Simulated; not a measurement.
Results of PBE0-D3(BJ) (plane waves, PAW) for rock-salt TiN.

Numerical settings: plane-wave cutoff 460 eV, 12×12×12 k mesh, Fermi–Dirac smearing 0.05 eV, no spin polarisation, scalar-relativistic PAW data made under PBE.

Cell (relaxed at this level):

```yaml
crystal:
  lattice:
    - [0.00000, 2.08229, 2.08229]
    - [2.08229, 0.00000, 2.08229]
    - [2.08229, 2.08229, 0.00000]
  atoms:
    - { symbol: Ti, position: [0.00000, 0.00000, 0.00000] }
    - { symbol: N, position: [0.50000, 0.50000, 0.50000] }
```

Task: Predict the bulk modulus B0 and pressure derivative B′ of the bulk modulus.

Result: 
- bulk modulus B0 = 334 GPa
- pressure derivative B′ of the bulk modulus = 4.1

Measured, for comparison: bulk modulus 288 GPa (temperature not stated, not corrected to a static lattice; as tabulated in Krasnenko and Brik (2013), arXiv:1306.3139). Computed (rounded) less measured: bulk modulus +16 %.

Note: the run has no spin polarisation, so it can have missed a magnetic state.

Computed values are for the static lattice.

Cost on a shared machine: around 50 core-minutes (rough).
